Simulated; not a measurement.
We consider chalcopyrite ZnSiP2, described by PBE-D3(BJ) (PAW).

Numerical settings: plane-wave cutoff 520 eV, 10×10×10 k mesh, Fermi–Dirac smearing 0.01 eV, scalar-relativistic PAW data made under PBE.

Computed at the level's own relaxed cell.

Estimate the equilibrium volume per atom, band gap and lattice parameter c that the calculation returns.


- equilibrium volume per atom = 18.66 Å³/atom
- band gap = 1.27 eV (direct)
- lattice parameter c = 10.416 Å

Measured, for comparison: band gap 2.1 eV (temperature not stated, not corrected to a static lattice, single crystal, optical, our sources range from 2.07 to 2.30; as tabulated in Martinez et al. (2015), arXiv:1506.05371); lattice parameter c 10.450 Å (293 K, not corrected to a static lattice; as tabulated in Martinez et al. (2015), arXiv:1506.05371). Computed (rounded) less measured: band gap -0.83 eV (-0.80 eV to -1.03 eV over the range), lattice parameter c -0.3 %. A static lattice is as a rule a little smaller and stiffer than an uncorrected measurement, which can account for part of this.

Note: the bulk modulus comes from volumes at which shape and atoms were relaxed.

Computed values are for the static lattice.

The program is a code for electronic structure.
